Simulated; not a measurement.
**AlC (quartet): one geometry, many settings**

What do other methods and options give for AlC (quartet) at this geometry, and how long do they take?

The runs use an electronic-structure code, Gaussian basis; the settings change from run to run.

17 further runs of the same task are left out: 7 that didn't finish, 10 set aside as unsound or not needed.

### Step 1. What is computed

The geometry is a PBE0/def2-TZVP stationary point (not a proven minimum).

2 atoms, charge 0, spin multiplicity 4.

Atoms are counted from 1 here; the program's logs count them from 0.

Bond lengths: Al1–C2 1.967 Å.

Geometry (Å):

```xyz
2
CAl
Al    0.00000    0.00000    0.00000
C     0.00000    0.00000    1.96677
```

### Step 2. NEVPT2(3,4)/cc-pVDZ

in.yaml reads:

```yaml
crystal:
  periodic: [false, false, false]
  atoms:
    - {symbol: Al, position_ang: [0.000000, 0.000000, 0.000000]}
    - {symbol: C, position_ang: [0.000000, 0.000000, 1.966767]}
basis:
  gaussian: {orbitals: cc-pVDZ}
magnetization: {spin_polarized: false, initial_magnetization: 3}
correlation: {method: sc_nevpt2, electrons: valence, active_space: {window: {electrons: 3, orbitals: 4}}}
scf: {lower_state_search: off}
```

On the command line:

```sh
$ dft run in.yaml --threads 1 --pin off --events-out ev --progress --plain --max-ram 2393MiB
```

The log of the run:

```text
Functional definition: HF
  name "HF"
  cite "Fock, Z. Phys. 61, 126 (1930) doi:10.1007/BF01340294"
  parent pbe
  exchange = exact_x
  correlation = 0
these checks for a lower state are left out or cut short: stability, starts, cluster_reference, orbital_swaps, neighbouring_geometries, increment
315 factors; integrals over basis functions are off by at most 5.9e-4 eV
mean field evaluation 1: about -7608.3845 eV, gradient 7.8e0 eV
mean field evaluation 2: about -7608.3865 eV, gradient 7.8e0 eV
mean field evaluation 4: about -7609.3221 eV, gradient 2.8e0 eV
mean field evaluation 8: about -7609.6220 eV, gradient 2.8e-1 eV
mean field -7609.62342614 eV, -279.6485029225 hartree, gradient 2.6e-6 eV, S^2 3.750000; 0 other end points of the search recorded, 0 dependent functions left out
reference -7609.62342614 eV, -279.6485029225 hartree; 11, 8 occupied and 21, 24 virtual orbitals, 315 factors
state -7609.62342614 eV, -279.6485029225 hartree
state -7609.62342614 eV, -279.6485029225 hartree; corrected -7612.46462922 eV, -279.7529152101 hartree
WARN: 1 active orbitals are nearly empty or full. The corrections depend on them more than the energy does, and are more stable in an active space without them
Total energy: -7612.46462922 eV, -279.7529152101 hartree
Checks for a lower state left out: stability, starts, cluster_reference, orbital_swaps, neighbouring_geometries, increment
```

It took 0.24 s on 1 thread of Arm Neoverse V2, shared host.

From the report: 2 determinants; active occupations 1.00, 1.00, 1.00, 0.00. The report marks this result as in doubt.

### Step 3. CCSD on ROHF/def2-mTZVP

in.yaml reads:

```yaml
crystal:
  periodic: [false, false, false]
  atoms:
    - {symbol: Al, position_ang: [0.000000, 0.000000, 0.000000]}
    - {symbol: C, position_ang: [0.000000, 0.000000, 1.966767]}
basis:
  gaussian: {orbitals: def2-mTZVP}
magnetization: {spin_polarized: false, initial_magnetization: 3}
correlation: {method: ccsd, electrons: all}
accuracy: high
scf: {omitted_lower_state_checks: [cluster_reference]}
```

The command is unchanged.

The log of the run, cut to the lines that bear on the results:

```text
Functional definition: HF
  name "HF"
  cite "Fock, Z. Phys. 61, 126 (1930) doi:10.1007/BF01340294"
  parent pbe
[...]
693 factors; integrals over basis functions are off by at most 3.2e-9 eV
[...]
mean field -7609.82252356 eV, -279.6558196180 hartree, gradient 6.8e-8 eV, S^2 3.750000; 1 other end points of the search recorded, 0 dependent functions left out
reference -7609.82252356 eV, -279.6558196180 hartree; 11, 8 occupied and 30, 33 virtual orbitals, 693 factors
second order -5.25212970 eV of doubles, -0.03604682 eV of singles
cycle   1  -5.81066078 eV  change   -5.2e-1 eV  update   7.9e-2
[...]
cycle  24  -6.15050899 eV  change  -1.0e-10 eV  update   1.1e-9
Total energy: -7615.97303256 eV, -279.8818466545 hartree
Checks for a lower state left out: cluster_reference
```

It took 2 s on 1 thread of Arm Neoverse V2, shared host.

From the report: correlation -6.1505 eV; T1 0.031; largest double amplitude 0.09.

### Step 4. CCSDT/def2-SVPD

in.yaml reads:

```yaml
crystal:
  periodic: [false, false, false]
  atoms:
    - {symbol: Al, position_ang: [0.000000, 0.000000, 0.000000]}
    - {symbol: C, position_ang: [0.000000, 0.000000, 1.966767]}
basis:
  gaussian: {orbitals: def2-SVPD}
magnetization: {spin_polarized: true, initial_magnetization: 3}
hamiltonian: {xc: {name: B3LYP}}
correlation: {method: ccsdt, electrons: outside_noble_gas}
scf: {lower_state_search: light}
```

Launched as before.

The log of the run, cut to the lines that bear on the results:

```text
Functional definition: B3LYP
  name "B3LYP"
  cite "Stephens, Devlin, Chabalowski & Frisch, J. Phys. Chem. 98, 11623 (1994) doi:10.1021/j100096a001"
  cite "Becke, Phys. Rev. A 38, 3098 (1988) doi:10.1103/PhysRevA.38.3098"
  cite "Lee, Yang & Parr, Phys. Rev. B 37, 785 (1988) doi:10.1103/PhysRevB.37.785"
  cite "Vosko, Wilk & Nusair, Can. J. Phys. 58, 1200 (1980) doi:10.1139/p80-159"
[...]
693 factors; integrals over basis functions are off by at most 1.8e-7 eV
[...]
mean field -7625.81315247 eV, -280.2434643914 hartree, gradient 1.7e-6 eV, S^2 3.755406; 2 other end points of the search recorded, 0 dependent functions left out
6 core orbitals not correlated: weight in the atoms' cores, before any rotation towards them, 1.000 or more for the frozen orbitals, at most 0.000 for the correlated occupied ones
reference -7606.06264168 eV, -279.5176465073 hartree; 5, 2 occupied and 33, 36 virtual orbitals, 693 factors
second order -3.40342816 eV of doubles, -0.19671146 eV of singles
cycle   1  -3.94750552 eV  change   -3.4e-1 eV  update   8.4e-2
[...]
cycle  19  -4.39957326 eV  change    7.9e-8 eV  update   7.4e-7
Total energy: -7610.46221494 eV, -279.6793278426 hartree
```

Wall time 6 s (1 thread of Arm Neoverse V2, shared host).

From the report: ⟨S²⟩ of the determinant 3.755 (pure quartet: 3.75); correlation -4.3996 eV; T1 0.022; largest double amplitude 0.10. The orbitals are Kohn-Sham ones, so correlation energy and T1 don't compare with those on Hartree-Fock orbitals.

### Step 5. CCSD(T) on UHF/cc-pVDZ

in.yaml reads:

```yaml
crystal:
  periodic: [false, false, false]
  atoms:
    - {symbol: Al, position_ang: [0.000000, 0.000000, 0.000000]}
    - {symbol: C, position_ang: [0.000000, 0.000000, 1.966767]}
basis:
  gaussian: {orbitals: cc-pVDZ}
magnetization: {spin_polarized: true, initial_magnetization: 3}
hamiltonian: {pseudopotentials: {relativity: none}}
correlation: {method: ccsd_t, electrons: outside_noble_gas}
```

The command is unchanged.

The log of the run, cut to the lines that bear on the results:

```text
Functional definition: HF
  name "HF"
  cite "Fock, Z. Phys. 61, 126 (1930) doi:10.1007/BF01340294"
  parent pbe
[...]
315 factors; integrals over basis functions are off by at most 5.9e-4 eV
[...]
mean field -7609.67465530 eV, -279.6503855595 hartree, gradient 1.9e-6 eV, S^2 3.756299; 6 other end points of the search recorded, 0 dependent functions left out
determinant -7609.67465530 eV, -279.6503855595 hartree, with singles and doubles -7613.39354814 eV, -279.7870523506 hartree
determinant -7606.81665884 eV, -279.5453561268 hartree, with singles and doubles -7610.58747630 eV, -279.6839311124 hartree
determinant -7606.63560615 eV, -279.5387025634 hartree, with singles and doubles -7610.39976000 eV, -279.6770326658 hartree
determinant -7606.42096838 eV, -279.5308147706 hartree, with singles and doubles -7610.25092333 eV, -279.6715630191 hartree
6 core orbitals not correlated: weight in the atoms' cores, before any rotation towards them, 1.000 or more for the frozen orbitals, at most 0.000 for the correlated occupied ones
reference -7609.67465530 eV, -279.6503855595 hartree; 5, 2 occupied and 21, 24 virtual orbitals, 315 factors
second order -2.83675193 eV of doubles, -0.00000000 eV of singles
cycle   1  -3.71802339 eV  change    8.7e-4 eV  update   1.9e-3
[...]
cycle   9  -3.71996605 eV  change    2.4e-7 eV  update   1.6e-6
perturbative correction -0.12186022 eV, -0.0044782805 hartree
Total energy: -7613.51648157 eV, -279.7915700709 hartree
```

Run time: 0.84 s. Hardware: 1 thread of Arm Neoverse V2, shared host.

From the report: ⟨S²⟩ of the determinant 3.756 (pure quartet: 3.75); correlation -3.8418 eV; T1 0.044; largest double amplitude 0.09.

### Step 6. CCSDT/cc-pVDZ

in.yaml reads:

```yaml
crystal:
  periodic: [false, false, false]
  atoms:
    - {symbol: Al, position_ang: [0.000000, 0.000000, 0.000000]}
    - {symbol: C, position_ang: [0.000000, 0.000000, 1.966767]}
basis:
  gaussian: {orbitals: cc-pVDZ}
magnetization: {spin_polarized: false, initial_magnetization: 3}
hamiltonian: {xc: {name: B3LYP}}
correlation: {method: ccsdt, electrons: all}
```

Same command.

The log of the run, cut to the lines that bear on the results:

```text
Functional definition: B3LYP
  name "B3LYP"
  cite "Stephens, Devlin, Chabalowski & Frisch, J. Phys. Chem. 98, 11623 (1994) doi:10.1021/j100096a001"
  cite "Becke, Phys. Rev. A 38, 3098 (1988) doi:10.1103/PhysRevA.38.3098"
  cite "Lee, Yang & Parr, Phys. Rev. B 37, 785 (1988) doi:10.1103/PhysRevB.37.785"
  cite "Vosko, Wilk & Nusair, Can. J. Phys. 58, 1200 (1980) doi:10.1139/p80-159"
[...]
577 factors; integrals over basis functions are off by at most 1.4e-7 eV
[...]
mean field -7628.78131967 eV, -280.3525425240 hartree, gradient 5.5e-6 eV, S^2 3.750000; 2 other end points of the search recorded, 0 dependent functions left out
[...]
reference -7609.14184437 eV, -279.6308051190 hartree; 11, 8 occupied and 21, 24 virtual orbitals, 577 factors
second order -3.51361273 eV of doubles, -0.27916166 eV of singles
cycle   1  -4.14569978 eV  change   -3.5e-1 eV  update   8.4e-2
[...]
cycle  17  -4.58448868 eV  change    5.2e-7 eV  update   7.9e-7
Total energy: -7613.72633305 eV, -279.7992819704 hartree
```

Wall time 15 s (1 thread of Arm Neoverse V2, shared host).

From the report: correlation -4.5845 eV; T1 0.015; largest double amplitude 0.09. The orbitals are Kohn-Sham ones, so correlation energy and T1 don't compare with those on Hartree-Fock orbitals.

### Step 7. The runs in one table

 † marks a result that the program doubts.

| level | correlated | functions | energy (eV) | time |
| --- | --- | --- | --- | --- |
| NEVPT2(3,4)/cc-pVDZ † | valence | 32 | -7612.4646 | 0.24 s |
| CCSD on ROHF/def2-mTZVP | all | 41 | -7615.9730 | 2 s |
| CCSDT/def2-SVPD (on B3LYP orbitals) | outside noble gas | 44 | -7610.4622 | 6 s |
| CCSD(T) on UHF/cc-pVDZ | outside noble gas | 32 | -7613.5165 | 0.84 s |
| CCSDT/cc-pVDZ (on B3LYP orbitals) | all | 32 | -7613.7263 | 15 s |

### Step 8. What came out

| quantity | value |
| --- | --- |
| runs | 5 |
| quickest | NEVPT2(3,4)/cc-pVDZ †, 0.24 s |
| slowest | CCSDT/cc-pVDZ (on B3LYP orbitals), 15 s |

**Reading.** Total energies in different bases, with other cores or another treatment of relativity can't be set against each other. CCSDT/cc-pVDZ (on B3LYP orbitals) took 61 times as long as NEVPT2(3,4)/cc-pVDZ †; the jobs differ in more than the method.
